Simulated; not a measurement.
Task: WS₂ in space group P6_3/mmc (No. 194; W on 2c, S on 4f) is relaxed with plane-wave PAW r²SCAN+D4. What lattice parameters of the conventional cell result?

Result: a = 3.172 Å, c = 12.552 Å.

Task: Give the free coordinates with the occupied sites.

Result: In one choice of origin and axes:

```tsv
atom	site	symmetry	x	y	z
W	2c	-6m2	0.3333	0.6667	0.2500
S	4f	3m.	0.6667	0.3333	0.1257
```

Task: Is it a metal or does it have a gap at this level?

Result: A gap of 1.18 eV, indirect.

Measured, for comparison: gap (eV) 1.35 [bulk 2H; room temperature; as given in Carlos M. O. Bastos, Rafael Besse, Juarez L. F. Da Silva et al., Physical Review Materials (2019), arXiv:1903.08112] against 1.18; a (Å) 3.153 [room temperature; 300 K; as given in arXiv:1605.07067] against 3.172; c (Å) 12.323 [room temperature; 300 K; as given in arXiv:1605.07067] against 12.552. The calculation is for a static lattice.

Symmetry was held in the r²SCAN+D4 relaxation. The run is not spin-polarised. Spin–orbit coupling is left out.

Potentials: the later of the program's two PAW sets.
